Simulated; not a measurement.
With plane-wave PAW PBE, C in the graphite structure (P6_3/mmc) relaxes to a = 2.466 Å, c = 8.663 Å. C on 2b has 3 nearest neighbours from 1.42 Å (trigonal planar); C on 2c has 3 nearest neighbours from 1.42 Å (trigonal planar).

Electronic character: no gap, with almost no states at the Fermi level (zero-gap or semimetallic).

The relaxed-ion elastic constants in GPa are C11 = 813, C12 = 146, C13 = -0.2, C33 = 1.7, C44 = 0.1.

Measured, for comparison: c (Å) 6.670 [0 K or low temperature; as given in Kristian Berland, Øyvind Borck, Per Hyldgaard, Computer Physics Communications (2010), arXiv:1007.3305] against 8.663 (so far off that another phase or state, or a fault of the measured value, is possible); C11 (GPa) 1110 [temperature not stated; as given in G. Savini, Y.J. Dappe, S. Öberg et al., Carbon (2010), arXiv:1008.3639] against 813; C12 (GPa) 139 [temperature not stated; as given in G. Savini, Y.J. Dappe, S. Öberg et al., Carbon (2010), arXiv:1008.3639] against 146. The calculation is for a static lattice.

The cell was relaxed with PBE under the symmetry of its start. The volume lies over 15 % above that of the usual cell of this phase: another minimum, or an error of the functional. A crystal of weakly bound layers computed without a dispersion correction: the cell and the soft elastic constants depend strongly on that. As this level gives no gap, shear constants depend on the k-mesh and smearing (Fermi–Dirac, 0.1 eV here).

Potentials: the later of the program's two PAW sets.
